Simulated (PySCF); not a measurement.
# C5H8 (spiropentane): BHLYP/cc-pVDZ

Aim: the energy change on altering one bond length of C5H8 (spiropentane) at BHLYP/cc-pVDZ, from 2 runs. 

The calculation is run with PySCF 2.14.0.

## Step 1: The structure to begin with

C5H8: 13 atoms, total charge 0, spin state singlet. SMILES: `C1CC12CC2`. The coordinates come from a GFN2-xTB relaxation.

Bond lengths: C1–C2 1.514 Å, C1–C3 1.478 Å, C2–C3 1.478 Å, C3–C4 1.478 Å, C3–C5 1.478 Å, C4–C5 1.514 Å, C1–H6 1.081 Å, C1–H7 1.081 Å, C2–H8 1.081 Å, C2–H9 1.081 Å, C4–H10 1.081 Å, C4–H11 1.081 Å, C5–H12 1.081 Å, C5–H13 1.081 Å. Some angles: C1–C2–C3 59.2°, C2–C1–C3 59.2°, C1–C3–C2 61.6°, C1–C3–C4 137.6°, C1–C3–C5 137.6°, C2–C3–C4 137.5°, C2–C3–C5 137.5°, C4–C3–C5 61.6°, C3–C4–C5 59.2°, C3–C5–C4 59.2°.

## Step 2: A single-point energy at BHLYP/cc-pVDZ

Contents of input.py:

```python
# spiropentane
from pyscf import gto, dft

molecule = gto.M(
    atom='''
C     -0.633700     0.282750     1.305530
C     -1.021880    -0.941280     0.503550
C      0.000380     0.000530     0.000490
C      1.368010    -0.070480    -0.555690
C      0.288030     0.729290    -1.252960
H     -0.053790     0.139370     2.206240
H     -1.344250     1.094330     1.371890
H     -1.993700    -0.953040     0.030880
H     -0.703750    -1.909020     0.863870
H      1.693820    -0.993430    -1.013800
H      2.160250     0.469120    -0.056700
H     -0.112210     0.344250    -2.180120
H      0.352800     1.807610    -1.223180
''',
    spin=0,
    basis='cc-pvdz',
    verbose=3,
    max_memory=1860,
)

myscf = dft.RKS(molecule, xc='bhandhlyp')
myscf.conv_tol = 1e-10
myscf.grids.level = 5
myscf.kernel()
if not myscf.converged:
    myscf = myscf.newton().run(myscf.mo_coeff, myscf.mo_occ)

etot = myscf.e_tot
print('E(%s) = %.9f' % ('BHLYP', etot))
```

The run is started by

```bash
OMP_NUM_THREADS=1 python input.py
```

What it wrote:

```text
converged SCF energy = -195.148892963222
E(BHLYP) = -195.148892963
```

Run time: 34 s. Hardware: 1 thread of Intel Xeon at 2.70GHz, shared host; peak memory 0.59 GiB.

## Step 3: The distorted shape

Contents of run.py:

```python
from pyscf import gto, dft

mol = gto.Mole()
mol.atom = '''
C     -0.279288     0.545432     2.913701
C     -1.012842    -1.767650     1.398178
C      0.918949     0.012113     0.447532
C      3.503395    -0.122076    -0.603495
C      1.462529     1.389270    -1.921145
H      0.816583     0.274483     4.615796
H     -1.622033     2.079096     3.039103
H     -3.767547    -1.800985     0.058355
H     -0.411664    -3.596413     2.079084
H      4.119087    -1.866199    -1.469198
H      5.000512     0.897620     0.339459
H      0.706185     0.661650    -3.673223
H      1.584927     3.426999    -1.864869
'''
mol.max_memory = 1860
mol.basis = 'cc-pvdz'
mol.spin = 0
mol.unit = 'bohr'
mol.verbose = 4
mol.build()

ks = dft.RKS(mol, xc='bhandhlyp')
ks.conv_tol = 1e-10
ks.grids.level = 5
ks.kernel()
if not ks.converged:
    ks = ks.newton().run(ks.mo_coeff, ks.mo_occ)

e_final = ks.e_tot
print('E = %.10f Eh' % e_final)
```

The run is started by

```bash
OMP_NUM_THREADS=1 python run.py
```

What it wrote:

```text
PySCF version 2.14.0

[INPUT] num. atoms = 13
[INPUT] num. electrons = 38
[INPUT] charge = 0
[INPUT] spin (= nelec alpha-beta = 2S) = 0
[INPUT] symmetry False subgroup None
[INPUT] Mole.unit = bohr
[INPUT] Symbol           X                Y                Z      unit          X                Y                Z       unit  Magmom
[INPUT]  1 C     -0.147792844883   0.288630184507   1.541864168635 AA   -0.279288000000   0.545432000000   2.913701000000 Bohr   0.0
[INPUT]  2 C     -0.535972904663  -0.935400096883   0.739883934410 AA   -1.012842000000  -1.767650000000   1.398178000000 Bohr   0.0
[INPUT]  3 C      0.486286868798   0.006409923556   0.236823735557 AA    0.918949000000   0.012113000000   0.447532000000 Bohr   0.0
[INPUT]  4 C      1.853916794851  -0.064599837200  -0.319355800904 AA    3.503395000000  -0.122076000000  -0.603495000000 Bohr   0.0
[INPUT]  5 C      0.773937017110   0.735170023815  -1.016626152873 AA    1.462529000000   1.389270000000  -1.921145000000 Bohr   0.0
[INPUT]  6 H      0.432117114425   0.145250148385   2.442574053456 AA    0.816583000000   0.274483000000   4.615796000000 Bohr   0.0
[INPUT]  7 H     -0.858342898960   1.100210222515   1.608224049239 AA   -1.622033000000   2.079096000000   3.039103000000 Bohr   0.0
[INPUT]  8 H     -1.993700013470  -0.953040219209   0.030880136143 AA   -3.767547000000  -1.800985000000   0.058355000000 Bohr   0.0
[INPUT]  9 H     -0.217843207356  -1.903139800656   1.100203872388 AA   -0.411664000000  -3.596413000000   2.079084000000 Bohr   0.0
[INPUT] 10 H      2.179726970197  -0.987549981842  -0.777466099929 AA    4.119087000000  -1.866199000000  -1.469198000000 Bohr   0.0
[INPUT] 11 H      2.646156993332   0.475000048066   0.179633966842 AA    5.000512000000   0.897620000000   0.339459000000 Bohr   0.0
[INPUT] 12 H      0.373697008694   0.350130101605  -1.943785902227 AA    0.706185000000   0.661650000000  -3.673223000000 Bohr   0.0
[INPUT] 13 H      0.838707249372   1.813489772646  -0.986846176151 AA    1.584927000000   3.426999000000  -1.864869000000 Bohr   0.0

nuclear repulsion = 169.225445066996
number of shells = 49
number of NR pGTOs = 186
number of NR cGTOs = 110
basis = cc-pvdz
ecp = {}

******** <class 'pyscf.dft.rks.RKS'> ********
method = RKS
initial guess = minao
damping factor = 0
level_shift factor = 0
DIIS = <class 'pyscf.scf.diis.CDIIS'>
diis_start_cycle = 1
diis_space = 8
diis_damp = 0
SCF conv_tol = 1e-10
SCF conv_tol_grad = None
SCF max_cycles = 50
direct_scf = True
direct_scf_tol = 1e-13
XC library pyscf.dft.libxc version 7.0.0
    S. Lehtola, C. Steigemann, M. J.T. Oliveira, and M. A.L. Marques.,  SoftwareX 7, 1–5 (2018)
XC functionals = bhandhlyp
    Defined through Gaussian implementation.
radial grids:
    Treutler-Ahlrichs [JCP 102, 346 (1995); DOI:10.1063/1.469408] (M4) radial grids

becke partition: Becke, JCP 88, 2547 (1988); DOI:10.1063/1.454033
pruning grids: <function nwchem_prune>
grids dens level: 5
symmetrized grids: False
atomic radii adjust function: <function treutler_atomic_radii_adjust>
small_rho_cutoff = 0
Set gradient conv threshold to 1e-05
Initial guess from minao.
tot grids = 403216
init E= -195.994786887285
  HOMO = -0.303882675290565  LUMO = -0.0337535140935143  gap/eV = 7.35059
cycle= 1 E= -195.046565241508  delta_E= 0.948  |g|= 0.251  |ddm|= 3.27
  HOMO = -0.296399087795426  LUMO = 0.0397360956344741  gap/eV = 9.14670
cycle= 2 E= -195.063171490638  delta_E= -0.0166  |g|= 0.154  |ddm|= 0.387
  HOMO = -0.330482191579148  LUMO = 0.0358231603259753  gap/eV = 9.96768
cycle= 3 E= -195.069417916806  delta_E= -0.00625  |g|= 0.0485  |ddm|= 0.187
  HOMO = -0.323736595736359  LUMO = 0.0409963127074544  gap/eV = 9.92489
cycle= 4 E= -195.070038723792  delta_E= -0.000621  |g|= 0.0143  |ddm|= 0.0478
  HOMO = -0.324301958064856  LUMO = 0.0404777718217484  gap/eV = 9.92616
cycle= 5 E= -195.070086896893  delta_E= -4.82e-05  |g|= 0.002  |ddm|= 0.0121
  HOMO = -0.324230389975293  LUMO = 0.0406030617193944  gap/eV = 9.92762
cycle= 6 E= -195.070087994363  delta_E= -1.1e-06  |g|= 0.000663  |ddm|= 0.00245
  HOMO = -0.324256307915703  LUMO = 0.0405546730705084  gap/eV = 9.92701
cycle= 7 E= -195.070088112469  delta_E= -1.18e-07  |g|= 0.000195  |ddm|= 0.000728
  HOMO = -0.324248873839996  LUMO = 0.0405894587910258  gap/eV = 9.92776
cycle= 8 E= -195.070088124587  delta_E= -1.21e-08  |g|= 2.82e-05  |ddm|= 0.000229
  HOMO = -0.324248776148531  LUMO = 0.0405935618021118  gap/eV = 9.92787
cycle= 9 E= -195.070088124996  delta_E= -4.08e-10  |g|= 7.57e-06  |ddm|= 6.66e-05
  HOMO = -0.324248949668145  LUMO = 0.0405928986708393  gap/eV = 9.92785
cycle= 10 E= -195.070088125016  delta_E= -2.02e-11  |g|= 3.07e-06  |ddm|= 1.35e-05
  HOMO = -0.324248952336337  LUMO = 0.0405931491966882  gap/eV = 9.92786
Extra cycle  E= -195.070088125016  delta_E= 4.55e-13  |g|= 2.68e-06  |ddm|= 5.93e-06
converged SCF energy = -195.070088125016
E = -195.0700881250 Eh
```

Run time: 42 s. Hardware: 1 thread of Intel Xeon at 2.70GHz, shared host; peak memory 0.59 GiB.

## Step 4: What came out

Level: BHLYP/cc-pVDZ.

| quantity | value |
| --- | --- |
| first shape: total energy | -195.14889 Eh |
| first shape: dipole moment | 0.00 D |
| first shape: HOMO energy | -8.87 eV |
| first shape: LUMO energy | 3.14 eV |
| first shape: HOMO–LUMO gap | 12.01 eV |
| distorted shape: total energy | -195.07009 Eh |
| distorted shape: dipole moment | 0.73 D |
| distorted shape: HOMO energy | -8.82 eV |
| distorted shape: LUMO energy | 1.10 eV |
| distorted shape: HOMO–LUMO gap | 9.93 eV |
| energy change with the C2–H8 bond stretched from 1.081 to 1.621 Å | 2.144 eV |

**Reading.** With the C2–H8 bond stretched from 1.081 to 1.621 Å the energy rises by 2.14 eV (207 kJ/mol). The first shape isn't relaxed at this level, so the change isn't measured from a minimum. Mulliken charges (first shape) run from -0.20 on C3 to +0.03 on H6.
